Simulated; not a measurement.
# SiH₃ (doublet): relaxing a cheap start

Where does this start of SiH₃ (doublet) end when it is relaxed?

The runs use an electronic-structure code, Gaussian basis; UKS PBE0/def2-SVP.

## Step 1: The starting structure

4 atoms, charge 0, spin multiplicity 2.

Atoms are counted from 1 here; the program's logs count them from 0.

Bond lengths: Si1–H2 1.506 Å, Si1–H3 1.489 Å, Si1–H4 1.441 Å. Angles: H2–Si1–H3 108.1°, H2–Si1–H4 108.1°, H3–Si1–H4 109.2°.

Geometry (Å):

```xyz
4
charge 0, multiplicity 2
Si    0.65460    0.82930    0.07600
H     2.03510    0.43020   -0.37360
H     0.74840    1.31820    1.47890
H     0.20230    1.90400   -0.77030
```

The start is a generated structure. Sticks and bond lists go by distance. 

## Step 2: The run

Input file in.yaml:

```yaml
crystal:
  periodic: [false, false, false]
  atoms:
    - {symbol: Si, position_ang: [0.654600, 0.829300, 0.076000]}
    - {symbol: H, position_ang: [2.035100, 0.430200, -0.373600]}
    - {symbol: H, position_ang: [0.748400, 1.318200, 1.478900]}
    - {symbol: H, position_ang: [0.202300, 1.904000, -0.770300]}
basis:
  gaussian: {orbitals: def2-SVP}
magnetization: {spin_polarized: true, initial_magnetization: 1}
hamiltonian: {xc: pbe0}
relax: {f_tol: 0.01, max_steps: 150}
```

The run is started by

```console
$ dft run in.yaml --threads 1 --pin off --events-out ev --progress --plain --max-ram 16896MiB --backend cuda --devices 0, --max-vram 18GiB
```

Output, cut to the lines that bear on the results:

```text
Functional definition: PBE0
  name "PBE0"
  cite "Adamo & Barone, J. Chem. Phys. 110, 6158 (1999) doi:10.1063/1.478522"
  cite "Perdew, Burke & Ernzerhof, Phys. Rev. Lett. 77, 3865 (1996) doi:10.1103/PhysRevLett.77.3865"
  parent pbe
[...]
337 factors; integrals over basis functions are off by at most 3.0e-4 eV
[...]
mean field -7918.64859346 eV, -291.0049683569 hartree, gradient 8.5e-6 eV, S^2 0.752143; 0 other end points of the search recorded, 0 dependent functions left out
[...]
reference -7918.64861295 eV, -291.0049690730 hartree; 9, 8 occupied and 24, 25 virtual orbitals, 337 factors
relax step   1: F+E_penalty+E_count = -7918.64859346 eV  Δ(F+E_penalty+E_count) = +0.000e0 eV  max|allowed force component| = 8.044e-1 eV/Å  Δτ_max = 0.0000 Å  (22 SCF iters, accepted)
[...]
relax step   3: F+E_penalty+E_count = -7918.69666197 eV  Δ(F+E_penalty+E_count) = -2.224e-3 eV  max|allowed force component| = 1.115e-1 eV/Å  Δτ_max = 0.0266 Å  (22 SCF iters, accepted)
[...]
relax step   4: F+E_penalty+E_count = -7918.69773520 eV  Δ(F+E_penalty+E_count) = -1.073e-3 eV  max|allowed force component| = 5.657e-3 eV/Å  Δτ_max = 0.0103 Å  (22 SCF iters, accepted)
337 factors; integrals over basis functions are off by at most 3.5e-4 eV
[...]
mean field -7918.69773520 eV, -291.0067742825 hartree, gradient 7.7e-6 eV, S^2 0.752435; 1 other end points of the search recorded, 0 dependent functions left out
[...]
reference -7918.69775460 eV, -291.0067749953 hartree; 9, 8 occupied and 24, 25 virtual orbitals, 337 factors
Total energy: -7918.69775460 eV, -291.0067749953 hartree
Atom 0 at     0.700356     0.856446     0.084140 Å, force     0.004713     0.000151     0.003052 eV/Å
Atom 1 at     2.045649     0.396532    -0.375397 Å, force    -0.005323     0.002158     0.000744 eV/Å
Atom 2 at     0.737046     1.303319     1.509433 Å, force    -0.000915    -0.000840    -0.005657 eV/Å
Atom 3 at     0.157350     1.925403    -0.807177 Å, force     0.001526    -0.001469     0.001862 eV/Å
Dipole moment:    -0.004191    -0.005046    -0.000472 e Å
```

Run time: 6 s. Hardware: 1 × NVIDIA H100 80GB HBM3 with 1 thread of AMD EPYC 7R13 (Zen 3), shared host.

Step by step:

| step | energy from step 1 (eV) | largest force component (eV/Å) |
| --- | --- | --- |
| 1 | 0.0000 | 0.8044 |
| 2 | -0.0458 | 0.2443 |
| 3 | -0.0481 | 0.1115 |
| 4 | -0.0491 | 0.0057 |

Bond lengths before and after, largest changes first:

| bond | before (Å) | after (Å) | change (Å) |
| --- | --- | --- | --- |
| Si1–H4 | 1.441 | 1.494 | +0.053 |
| Si1–H2 | 1.506 | 1.494 | -0.012 |
| Si1–H3 | 1.489 | 1.494 | +0.006 |

Mulliken charges at the end point, from the report:

| atom | value (e) |
| --- | --- |
| Si1 | 0.15 |
| H2 | -0.05 |
| H3 | -0.05 |
| H4 | -0.05 |

At the end: Bond lengths: Si1–H2 1.494 Å, Si1–H3 1.494 Å, Si1–H4 1.494 Å. Angles: H2–Si1–H3 111.3°, H2–Si1–H4 111.3°, H3–Si1–H4 111.3°.

## Step 3: Outcome

```
                  quantity          value
                     steps              4
             energy gained       0.049 eV
shift from the start (rms)        0.048 Å
              total energy  -7918.6978 eV
             dipole moment         0.03 D
                      ⟨S²⟩          0.752
```

The bonds of the start are those of the end. Si1–H4 went from 1.441 to 1.494 Å. No vibrations were run, so this is a stationary point, not a proven minimum, and this spin need not be the ground state's.
